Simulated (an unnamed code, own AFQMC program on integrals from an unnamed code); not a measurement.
**C4H6F2 (singlet): quantum Monte Carlo beside coupled cluster, def2-SVP**

How near does AFQMC come to the top of the ladder for C4H6F2 (singlet)?

Computed with the unnamed code, Gaussian basis, and an in-house AFQMC program on its integrals; all values are calculated. Level: def2-SVP, frozen cores.

To be run: CCSD(T) on RHF; PBE (unrestricted); CCSD(T) on RHF; r2SCAN (unrestricted); PBE0 (unrestricted); B3LYP (unrestricted); wB97M-V (unrestricted); B2PLYP (unrestricted); CCSD(T) on RHF; PBE (unrestricted); r2SCAN (unrestricted); PBE0 (unrestricted); B3LYP (unrestricted); wB97M-V (unrestricted); B2PLYP (unrestricted); Phaseless AFQMC, CISD trial on RHF; UHF.

1 further run of the same task is left out (it didn't finish). Runs told in other sessions of the task aren't counted.

### 1 The geometry

The geometry is a PBE0/def2-SVP stationary point (not a proven minimum).

12 atoms, charge 0, spin multiplicity 1.

Atoms are counted from 1 here; the program's logs count them from 0.

Bond lengths: F1–C2 1.347 Å, C2–F3 1.355 Å, C2–C4 1.526 Å, C2–C6 1.526 Å, C4–C5 1.546 Å, C4–H7 1.099 Å, C4–H8 1.099 Å, C5–C6 1.546 Å, C5–H9 1.098 Å, C5–H10 1.099 Å, C6–H11 1.099 Å, C6–H12 1.099 Å. Angles: F1–C2–F3 107.0°, F1–C2–C4 117.2°, F1–C2–C6 117.2°, F3–C2–C4 112.1°, F3–C2–C6 112.1°, C4–C2–C6 90.9°, C2–C4–C5 87.7°, C2–C4–H7 115.8°, C2–C4–H8 110.5°, C5–C4–H7 118.7°, C5–C4–H8 112.8°, H7–C4–H8 109.8°, C4–C5–C6 89.4°, C4–C5–H9 116.7°, C4–C5–H10 112.2°, C6–C5–H9 116.7°, C6–C5–H10 112.2°, H9–C5–H10 108.7° and more.

### 2 CCSD(T) on RHF

The input, in.yaml:

```yaml
crystal:
  periodic: [false, false, false]
  atoms:
    - {symbol: F, position_ang: [-0.506567, -2.056540, 0.628255]}
    - {symbol: C, position_ang: [0.128639, -0.872591, 0.531147]}
    - {symbol: F, position_ang: [1.186226, -0.920930, 1.377578]}
    - {symbol: C, position_ang: [0.532860, -0.410199, -0.865661]}
    - {symbol: C, position_ang: [0.041201, 1.002050, -0.472604]}
    - {symbol: C, position_ang: [-0.708927, 0.387026, 0.731438]}
    - {symbol: H, position_ang: [1.591561, -0.546744, -1.126163]}
    - {symbol: H, position_ang: [-0.101870, -0.884745, -1.627123]}
    - {symbol: H, position_ang: [-0.568714, 1.536174, -1.213457]}
    - {symbol: H, position_ang: [0.866226, 1.656244, -0.157687]}
    - {symbol: H, position_ang: [-0.616499, 0.870804, 1.713665]}
    - {symbol: H, position_ang: [-1.767137, 0.184350, 0.514612]}
basis:
  gaussian: {orbitals: def2-SVP}
magnetization: {spin_polarized: false}
correlation: {method: ccsd_t, electrons: outside_noble_gas, hamiltonian_folder: ham}
```

Launch:

```console
$ dft run in.yaml --threads 1 --pin off --events-out ev --progress --plain --max-ram 24576MiB --backend cuda --devices 0, --max-vram 18GiB
```

Standard output:

```text
Functional definition: HF
  name "HF"
  cite "Fock, Z. Phys. 61, 126 (1930) doi:10.1007/BF01340294"
  parent pbe
  exchange = exact_x
  correlation = 0
1152 factors; integrals over basis functions are off by at most 1.3e-3 eV
mean field evaluation 1: about -9616.9950 eV, gradient 3.8e1 eV
mean field evaluation 2: about -9617.1374 eV, gradient 3.8e1 eV
mean field evaluation 4: about -9620.4727 eV, gradient 3.8e0 eV
mean field evaluation 8: about -9620.5208 eV, gradient 2.1e-1 eV
mean field evaluation 16: about -9619.8229 eV, gradient 1.7e1 eV
mean field -9620.52101257 eV, -353.5476261884 hartree, gradient 1.5e-6 eV, S^2 0.000000; 0 other end points of the search recorded, 0 dependent functions left out
6 core orbitals not correlated: weight in the atoms' cores, before any rotation towards them, 1.000 or more for the frozen orbitals, at most 0.000 for the correlated occupied ones
reference -9620.52101257 eV, -353.5476261884 hartree; 18, 18 occupied and 90, 90 virtual orbitals, 1152 factors
second order -24.87176394 eV of doubles, -0.00000000 eV of singles
cycle   1  -25.46433356 eV  change   -5.9e-1 eV  update   9.9e-2
cycle   2  -26.01517747 eV  change   -5.5e-1 eV  update   2.8e-2
cycle   3  -26.14890853 eV  change   -1.3e-1 eV  update   1.3e-2
cycle   4  -26.14715741 eV  change    1.8e-3 eV  update   2.6e-3
cycle   5  -26.14744856 eV  change   -2.9e-4 eV  update   1.0e-3
cycle   6  -26.14781258 eV  change   -3.6e-4 eV  update   2.7e-4
cycle   7  -26.14769144 eV  change    1.2e-4 eV  update   9.9e-5
cycle   8  -26.14764232 eV  change    4.9e-5 eV  update   3.1e-5
cycle   9  -26.14764172 eV  change    6.1e-7 eV  update   1.1e-5
perturbative correction -0.68450701 eV, -0.0251551687 hartree
Total energy: -9647.35316130 eV, -354.5336894668 hartree
```

Wall time 2.6 s (1 × NVIDIA H100 80GB HBM3 with 1 thread of AMD EPYC 7R13 (Zen 3), shared host); peak host memory 0.76 GiB.

From the report: correlation -26.8321 eV; T1 0.010; largest double amplitude 0.02.

This run also writes the integrals to the folder ham.

### 3 PBE (unrestricted)

Edit in.yaml of step 2 so:

```diff
@@ -17,3 +17,4 @@
   gaussian: {orbitals: def2-SVP}
-magnetization: {spin_polarized: false}
-correlation: {method: ccsd_t, electrons: outside_noble_gas, hamiltonian_folder: ham}
+magnetization: {spin_polarized: true, initial_magnetization: 0}
+hamiltonian: {xc: {name: PBE}}
+output: {orbitals: {seedname: orbitals}}
```

Launch:

```console
$ dft run in.yaml --threads 1 --pin off --events-out ev --progress --plain --max-ram 8192MiB --backend cpu
```

Standard output:

```text
Functional definition: PBE
  name "PBE"
  cite "Perdew, Burke & Ernzerhof, Phys. Rev. Lett. 77, 3865 (1996) doi:10.1103/PhysRevLett.77.3865"
  parent pbe
  parameter kappa = 0.804
  parameter beta = 0.06672455060314922
  exchange = pbe_x(kappa = kappa, mu = beta*pi^2/3)
  correlation = pbe_c(beta = beta)
1276 factors; their error is unknown
mean field evaluation 1: about -9651.8743 eV, gradient 4.4e1 eV
mean field evaluation 2: about -9640.1463 eV, gradient 6.4e1 eV
mean field evaluation 4: about -9661.1081 eV, gradient 3.9e0 eV
mean field evaluation 8: about -9661.1492 eV, gradient 4.9e-2 eV
mean field evaluation 16: about -9661.0618 eV, gradient 1.1e-4 eV
mean field -9661.06178819 eV, -355.0374722130 hartree, gradient 3.4e-5 eV, S^2 0.000000; 0 other end points of the search recorded, 0 dependent functions left out
reference -9661.06181502 eV, -355.0374731991 hartree; 24, 24 occupied and 90, 90 virtual orbitals, 1276 factors
Total energy: -9661.06181502 eV, -355.0374731991 hartree
```

Run time: 4.2 s. Hardware: 1 thread of AMD EPYC 7R13 (Zen 3), shared host; peak memory 0.74 GiB.

From the report: ⟨S²⟩ of the determinant 0.000 (pure singlet: 0.00).

### 4 CCSD(T) on RHF

Edit in.yaml of step 3 so:

```diff
@@ -16,5 +16,4 @@
 basis:
-  gaussian: {orbitals: def2-SVP}
-magnetization: {spin_polarized: true, initial_magnetization: 0}
-hamiltonian: {xc: {name: PBE}}
-output: {orbitals: {seedname: orbitals}}
+  gaussian: {orbitals: def2-TZVPP}
+magnetization: {spin_polarized: false}
+correlation: {method: ccsd_t, electrons: outside_noble_gas}
```

Launch:

```console
$ dft run in.yaml --threads 1 --pin off --events-out ev --progress --plain --max-ram 24576MiB --backend cuda --devices 0, --max-vram 18GiB
```

Standard output:

```text
Functional definition: HF
  name "HF"
  cite "Fock, Z. Phys. 61, 126 (1930) doi:10.1007/BF01340294"
  parent pbe
  exchange = exact_x
  correlation = 0
1650 factors; integrals over basis functions are off by at most 1.0e-3 eV
mean field evaluation 1: about -9627.7200 eV, gradient 4.1e1 eV
mean field evaluation 2: about -9627.9869 eV, gradient 4.2e1 eV
mean field evaluation 4: about -9631.9041 eV, gradient 4.1e0 eV
mean field evaluation 8: about -9631.9630 eV, gradient 2.8e-1 eV
mean field evaluation 16: about -9627.7210 eV, gradient 4.1e1 eV
mean field -9631.96331295 eV, -353.9681229716 hartree, gradient 2.1e-6 eV, S^2 0.000000; 0 other end points of the search recorded, 0 dependent functions left out
6 core orbitals not correlated: weight in the atoms' cores, before any rotation towards them, 1.000 or more for the frozen orbitals, at most 0.000 for the correlated occupied ones
reference -9631.96331295 eV, -353.9681229716 hartree; 18, 18 occupied and 246, 246 virtual orbitals, 1650 factors
second order -31.63862948 eV of doubles, -0.00000000 eV of singles
cycle   1  -31.75743874 eV  change   -1.2e-1 eV  update   1.1e-1
cycle   2  -32.42548053 eV  change   -6.7e-1 eV  update   3.1e-2
cycle   3  -32.57143528 eV  change   -1.5e-1 eV  update   1.5e-2
cycle   4  -32.56032862 eV  change    1.1e-2 eV  update   2.9e-3
cycle   5  -32.55970649 eV  change    6.2e-4 eV  update   1.2e-3
cycle   6  -32.56061790 eV  change   -9.1e-4 eV  update   3.4e-4
cycle   7  -32.56051534 eV  change    1.0e-4 eV  update   1.4e-4
cycle   8  -32.56042414 eV  change    9.1e-5 eV  update   4.1e-5
cycle   9  -32.56042315 eV  change    1.0e-6 eV  update   1.4e-5
perturbative correction -1.20084125 eV, -0.0441301019 hartree
Total energy: -9665.72457734 eV, -355.2088265539 hartree
```

Wall time 7 s (1 × NVIDIA H100 80GB HBM3 with 1 thread of AMD EPYC 7R13 (Zen 3), shared host); peak host memory 1.2 GiB.

From the report: correlation -33.7613 eV; T1 0.011; largest double amplitude 0.02.

### 5 r2SCAN (unrestricted)

Edit in.yaml of step 4 so:

```diff
@@ -16,4 +16,4 @@
 basis:
-  gaussian: {orbitals: def2-TZVPP}
-magnetization: {spin_polarized: false}
-correlation: {method: ccsd_t, electrons: outside_noble_gas}
+  gaussian: {orbitals: def2-SVP}
+magnetization: {spin_polarized: true, initial_magnetization: 0}
+hamiltonian: {xc: {name: r2SCAN}}
```

Launch:

```console
$ dft run in.yaml --threads 1 --pin off --events-out ev --progress --plain --max-ram 8192MiB --backend cpu
```

Standard output:

```text
Functional definition: r2SCAN
  name "r2SCAN"
  cite "Furness, Kaplan, Ning, Perdew & Sun, J. Phys. Chem. Lett. 11, 8208 (2020) doi:10.1021/acs.jpclett.0c02405"
  cite "Furness, Kaplan, Ning, Perdew & Sun, J. Phys. Chem. Lett. 11, 9248 (2020) doi:10.1021/acs.jpclett.0c03077"
  parent r2scan
  parameter k0 = 0.174
  parameter k1 = 0.065
  parameter a1 = 4.9479
  exchange = r2scan_x(k0 = k0, k1 = k1, a1 = a1)
  correlation = r2scan_c
1276 factors; their error is unknown
mean field evaluation 1: about -9659.6573 eV, gradient 3.9e1 eV
mean field evaluation 2: about -9654.6080 eV, gradient 5.0e1 eV
mean field evaluation 4: about -9666.9824 eV, gradient 2.3e0 eV
mean field evaluation 8: about -9667.0039 eV, gradient 3.1e-2 eV
mean field evaluation 16: about -9666.9139 eV, gradient 1.2e-4 eV
mean field -9666.91389788 eV, -355.2525332774 hartree, gradient 3.0e-5 eV, S^2 0.000000; 0 other end points of the search recorded, 0 dependent functions left out
reference -9666.91390699 eV, -355.2525336125 hartree; 24, 24 occupied and 90, 90 virtual orbitals, 1276 factors
Total energy: -9666.91390699 eV, -355.2525336125 hartree
```

Run time: 8 s. Hardware: 1 thread of AMD EPYC 7R13 (Zen 3), shared host; peak memory 0.74 GiB.

From the report: ⟨S²⟩ of the determinant 0.000 (pure singlet: 0.00).

### 6 PBE0 (unrestricted)

Edit in.yaml of step 5 so:

```diff
@@ -18,2 +18,3 @@
 magnetization: {spin_polarized: true, initial_magnetization: 0}
-hamiltonian: {xc: {name: r2SCAN}}
+hamiltonian: {xc: {name: PBE0}}
+output: {orbitals: {seedname: orbitals}}
```

The command is unchanged.

Standard output:

```text
Functional definition: PBE0
  name "PBE0"
  cite "Adamo & Barone, J. Chem. Phys. 110, 6158 (1999) doi:10.1063/1.478522"
  cite "Perdew, Burke & Ernzerhof, Phys. Rev. Lett. 77, 3865 (1996) doi:10.1103/PhysRevLett.77.3865"
  parent pbe
  parameter a = 0.25
  parameter kappa = 0.804
  parameter beta = 0.06672455060314922
  exchange = (1 - a)*pbe_x(kappa = kappa, mu = beta*pi^2/3) + a*exact_x
  correlation = pbe_c(beta = beta)
1276 factors; their error is unknown
mean field evaluation 1: about -9656.2697 eV, gradient 3.5e1 eV
mean field evaluation 2: about -9655.0624 eV, gradient 3.8e1 eV
mean field evaluation 4: about -9661.8044 eV, gradient 1.2e0 eV
mean field evaluation 8: about -9661.7839 eV, gradient 2.7e-1 eV
mean field evaluation 16: about -9661.7842 eV, gradient 1.9e-5 eV
mean field -9661.78420111 eV, -355.0640203981 hartree, gradient 1.9e-5 eV, S^2 0.000000; 0 other end points of the search recorded, 0 dependent functions left out
reference -9661.78422289 eV, -355.0640211987 hartree; 24, 24 occupied and 90, 90 virtual orbitals, 1276 factors
Total energy: -9661.78422289 eV, -355.0640211987 hartree
```

It took 5.5 s on 1 thread of AMD EPYC 7R13 (Zen 3), shared host; peak memory 0.74 GiB.

From the report: ⟨S²⟩ of the determinant 0.000 (pure singlet: 0.00).

### 7 B3LYP (unrestricted)

Edit in.yaml of step 6 so:

```diff
@@ -18,3 +18,2 @@
 magnetization: {spin_polarized: true, initial_magnetization: 0}
-hamiltonian: {xc: {name: PBE0}}
-output: {orbitals: {seedname: orbitals}}
+hamiltonian: {xc: {name: B3LYP}}
```

Launched as before.

Standard output:

```text
Functional definition: B3LYP
  name "B3LYP"
  cite "Stephens, Devlin, Chabalowski & Frisch, J. Phys. Chem. 98, 11623 (1994) doi:10.1021/j100096a001"
  cite "Becke, Phys. Rev. A 38, 3098 (1988) doi:10.1103/PhysRevA.38.3098"
  cite "Lee, Yang & Parr, Phys. Rev. B 37, 785 (1988) doi:10.1103/PhysRevB.37.785"
  cite "Vosko, Wilk & Nusair, Can. J. Phys. 58, 1200 (1980) doi:10.1139/p80-159"
  parameter a0 = 0.2
  parameter ax = 0.72
  parameter ac = 0.81
  exchange = (1 - a0 - ax)*slater_x + ax*b88_x + a0*exact_x
  correlation = (1 - ac)*vwn_rpa_c + ac*lyp_c
1276 factors; their error is unknown
mean field evaluation 1: about -9664.9847 eV, gradient 3.9e1 eV
mean field evaluation 2: about -9662.0381 eV, gradient 4.6e1 eV
mean field evaluation 4: about -9671.8772 eV, gradient 1.7e0 eV
mean field evaluation 8: about -9671.8821 eV, gradient 1.5e-2 eV
mean field evaluation 16: about -9671.8448 eV, gradient 1.4e-4 eV
mean field -9671.84483415 eV, -355.4337418433 hartree, gradient 1.9e-5 eV, S^2 0.000000; 0 other end points of the search recorded, 0 dependent functions left out
reference -9671.84503135 eV, -355.4337490901 hartree; 24, 24 occupied and 90, 90 virtual orbitals, 1276 factors
Total energy: -9671.84503135 eV, -355.4337490901 hartree
```

Wall time 5.5 s (1 thread of AMD EPYC 7R13 (Zen 3), shared host); peak memory 0.74 GiB.

From the report: ⟨S²⟩ of the determinant 0.000 (pure singlet: 0.00).

### 8 wB97M-V (unrestricted)

Edit in.yaml of step 7 so:

```diff
@@ -18,2 +18,3 @@
 magnetization: {spin_polarized: true, initial_magnetization: 0}
-hamiltonian: {xc: {name: B3LYP}}
+hamiltonian: {xc: {name: wB97M-V}}
+output: {orbitals: {seedname: orbitals}}
```

The command is unchanged.

Standard output:

```text
Functional definition: wB97M-V
  name "wB97M-V"
  cite "Mardirossian & Head-Gordon, J. Chem. Phys. 144, 214110 (2016) doi:10.1063/1.4952647"
  cite "Becke, J. Chem. Phys. 107, 8554 (1997) doi:10.1063/1.475007"
  cite "Vydrov & Van Voorhis, J. Chem. Phys. 133, 244103 (2010) doi:10.1063/1.3521275"
  # Of w^i u^j: cxij and so on, Table III.
  parameter omega = 0.3/bohr
  parameter cx = 0.15
  parameter cx01 = 1.007
  parameter cx10 = 0.259
  parameter css00 = 0.443
  parameter css04 = -1.437
  parameter css10 = -4.535
  parameter css20 = -3.390
  parameter css43 = 4.278
  parameter cos00 = 1.000
  parameter cos10 = 1.358
  parameter cos20 = 2.924
  parameter cos21 = -8.812
  parameter cos60 = -1.390
  parameter cos61 = 9.142
  parameter b = 6.0
  parameter c = 0.01
  gx(w, u) = 1 - cx + cx01*u + cx10*w
  gss(w, u) = css00 + css04*u^4 + css10*w + css20*w^2 + css43*w^4*u^3
  gos(w, u) = cos00 + cos10*w + (cos20 + cos21*u)*w^2 + (cos60 + cos61*u)*w^6
  exchange = spin_sum(e_x_unif_sr(omega)*gx(b97_w, b97_u_x)) + cx*exact_x_sr(omega) + exact_x_lr(omega)
  correlation = spin_sum(e_c_pw_mod_same_spin*gss(b97_w, b97_u_same))
      + integral(e_c_pw_mod_opposite_spin*gos(b97_w_opposite, b97_u_opposite)) + vv10(b, c)
1276 factors; their error is unknown
284 factors; integrals over basis functions are off by at most 4.8e-6 eV
mean field evaluation 1: about -9664.7610 eV, gradient 2.9e1 eV
mean field evaluation 2: about -9666.3832 eV, gradient 2.4e1 eV
mean field evaluation 4: about -9668.4010 eV, gradient 1.2e0 eV
mean field evaluation 8: about -9668.3572 eV, gradient 2.7e-1 eV
mean field evaluation 16: about -9668.3575 eV, gradient 1.7e-5 eV
mean field -9668.35748227 eV, -355.3055840254 hartree, gradient 1.7e-5 eV, S^2 0.000000; 0 other end points of the search recorded, 0 dependent functions left out
reference -9668.35751706 eV, -355.3055853037 hartree; 24, 24 occupied and 90, 90 virtual orbitals, 1276 factors
Total energy: -9668.35751706 eV, -355.3055853037 hartree
```

It took 17 s on 1 thread of AMD EPYC 7R13 (Zen 3), shared host; peak memory 0.74 GiB.

From the report: ⟨S²⟩ of the determinant 0.000 (pure singlet: 0.00).

### 9 B2PLYP (unrestricted)

Edit in.yaml of step 8 so:

```diff
@@ -18,3 +18,3 @@
 magnetization: {spin_polarized: true, initial_magnetization: 0}
-hamiltonian: {xc: {name: wB97M-V}}
-output: {orbitals: {seedname: orbitals}}
+hamiltonian: {xc: {name: B2PLYP}}
+correlation: {electrons: outside_noble_gas}
```

Same command.

Standard output:

```text
Functional definition: B2PLYP
  name "B2PLYP"
  cite "Grimme, J. Chem. Phys. 124, 034108 (2006) doi:10.1063/1.2148954"
  cite "Becke, Phys. Rev. A 38, 3098 (1988) doi:10.1103/PhysRevA.38.3098"
  cite "Lee, Yang & Parr, Phys. Rev. B 37, 785 (1988) doi:10.1103/PhysRevB.37.785"
  parameter a = 0.53
  parameter c = 0.27
  exchange = (1 - a)*b88_x + a*exact_x
  correlation = (1 - c)*lyp_c + c*(mp2_os + mp2_ss)
1152 factors; integrals over basis functions are off by at most 1.3e-3 eV
mean field evaluation 1: about -9650.6861 eV, gradient 3.0e1 eV
mean field evaluation 2: about -9650.7688 eV, gradient 3.0e1 eV
mean field evaluation 4: about -9654.7353 eV, gradient 1.5e0 eV
mean field evaluation 8: about -9654.7492 eV, gradient 3.3e-2 eV
mean field evaluation 16: about -9654.7492 eV, gradient 7.5e-6 eV
mean field -9654.74922585 eV, -354.8054898258 hartree, gradient 7.5e-6 eV, S^2 0.000000; 0 other end points of the search recorded, 0 dependent functions left out
6 core orbitals not correlated: weight in the atoms' cores, before any rotation towards them, 1.000 or more for the frozen orbitals, at most 0.000 for the correlated occupied ones
reference -9654.74935725 eV, -354.8054946548 hartree; 18, 18 occupied and 90, 90 virtual orbitals, 1152 factors
second order -29.98834715 eV of doubles, -0.00000000 eV of singles
Total energy: -9662.84621098 eV, -355.1030485412 hartree
```

Run time: 7 s. Hardware: 1 thread of AMD EPYC 7R13 (Zen 3), shared host; peak memory 0.74 GiB.

From the report: ⟨S²⟩ of the determinant 0.000 (pure singlet: 0.00).

### 10 CCSD(T) on RHF

Edit in.yaml of step 9 so:

```diff
@@ -16,5 +16,4 @@
 basis:
-  gaussian: {orbitals: def2-SVP}
-magnetization: {spin_polarized: true, initial_magnetization: 0}
-hamiltonian: {xc: {name: B2PLYP}}
-correlation: {electrons: outside_noble_gas}
+  gaussian: {orbitals: "def2-QZVPP.json"}
+magnetization: {spin_polarized: false}
+correlation: {method: ccsd_t, electrons: outside_noble_gas}
```

Launch:

```console
$ dft run in.yaml --threads 1 --pin off --events-out ev --progress --plain --max-ram 24576MiB --backend cuda --devices 0, --max-vram 18GiB
```

Standard output:

```text
Functional definition: HF
  name "HF"
  cite "Fock, Z. Phys. 61, 126 (1930) doi:10.1007/BF01340294"
  parent pbe
  exchange = exact_x
  correlation = 0
3169 factors; integrals over basis functions are off by at most 7.8e-4 eV
mean field evaluation 1: about -9627.9499 eV, gradient 4.3e1 eV
mean field evaluation 2: about -9628.1054 eV, gradient 4.3e1 eV
mean field evaluation 4: about -9632.3220 eV, gradient 4.0e0 eV
mean field evaluation 8: about -9632.3806 eV, gradient 3.0e-1 eV
mean field evaluation 16: about -9627.9511 eV, gradient 4.3e1 eV
mean field -9632.38085217 eV, -353.9834672549 hartree, gradient 1.9e-6 eV, S^2 0.000000; 0 other end points of the search recorded, 0 dependent functions left out
6 core orbitals not correlated: weight in the atoms' cores, before any rotation towards them, 1.000 or more for the frozen orbitals, at most 0.000 for the correlated occupied ones
reference -9632.38085217 eV, -353.9834672549 hartree; 18, 18 occupied and 498, 498 virtual orbitals, 3169 factors
second order -34.10959395 eV of doubles, -0.00000000 eV of singles
cycle   1  -33.87382157 eV  change    2.4e-1 eV  update   1.1e-1
cycle   2  -34.57145697 eV  change   -7.0e-1 eV  update   3.1e-2
cycle   3  -34.72245111 eV  change   -1.5e-1 eV  update   1.5e-2
cycle   4  -34.70677599 eV  change    1.6e-2 eV  update   2.9e-3
cycle   5  -34.70566019 eV  change    1.1e-3 eV  update   1.3e-3
cycle   6  -34.70681731 eV  change   -1.2e-3 eV  update   3.5e-4
cycle   7  -34.70671063 eV  change    1.1e-4 eV  update   1.5e-4
cycle   8  -34.70658835 eV  change    1.2e-4 eV  update   4.3e-5
cycle   9  -34.70658843 eV  change   -7.7e-8 eV  update   1.5e-5
perturbative correction -1.36045900 eV, -0.0499959461 hartree
Total energy: -9668.44789959 eV, -355.3089068007 hartree
```

Run time: 2.7 min. Hardware: 1 × NVIDIA H100 80GB HBM3 with 1 thread of AMD EPYC 7R13 (Zen 3), shared host; peak host memory 3.4 GiB.

From the report: correlation -36.0670 eV; T1 0.011; largest double amplitude 0.02.

### 11 PBE (unrestricted)

Edit in.yaml of step 10 so:

```diff
@@ -16,4 +16,5 @@
 basis:
-  gaussian: {orbitals: "def2-QZVPP.json"}
-magnetization: {spin_polarized: false}
-correlation: {method: ccsd_t, electrons: outside_noble_gas}
+  gaussian: {orbitals: def2-TZVP}
+magnetization: {spin_polarized: true, initial_magnetization: 0}
+hamiltonian: {xc: {name: PBE}}
+output: {orbitals: {seedname: orbitals}}
```

The command is unchanged.

Standard output:

```text
Functional definition: PBE
  name "PBE"
  cite "Perdew, Burke & Ernzerhof, Phys. Rev. Lett. 77, 3865 (1996) doi:10.1103/PhysRevLett.77.3865"
  parent pbe
  parameter kappa = 0.804
  parameter beta = 0.06672455060314922
  exchange = pbe_x(kappa = kappa, mu = beta*pi^2/3)
  correlation = pbe_c(beta = beta)
1296 factors; their error is unknown
mean field evaluation 1: about -9659.4466 eV, gradient 5.4e1 eV
mean field evaluation 2: about -9636.1120 eV, gradient 8.5e1 eV
mean field evaluation 4: about -9672.1808 eV, gradient 7.8e0 eV
mean field evaluation 8: about -9672.3475 eV, gradient 1.4e-1 eV
mean field evaluation 16: about -9672.2944 eV, gradient 9.6e-3 eV
mean field -9672.29439964 eV, -355.4502630702 hartree, gradient 3.7e-5 eV, S^2 0.000000; 0 other end points of the search recorded, 0 dependent functions left out
reference -9672.29443562 eV, -355.4502643923 hartree; 24, 24 occupied and 198, 198 virtual orbitals, 1296 factors
Total energy: -9672.29443562 eV, -355.4502643923 hartree
```

Wall time 6 s (1 × NVIDIA H100 80GB HBM3 with 1 thread of AMD EPYC 7R13 (Zen 3), shared host); peak host memory 0.81 GiB.

From the report: ⟨S²⟩ of the determinant 0.000 (pure singlet: 0.00).

(Continued in part 2 of 2.)
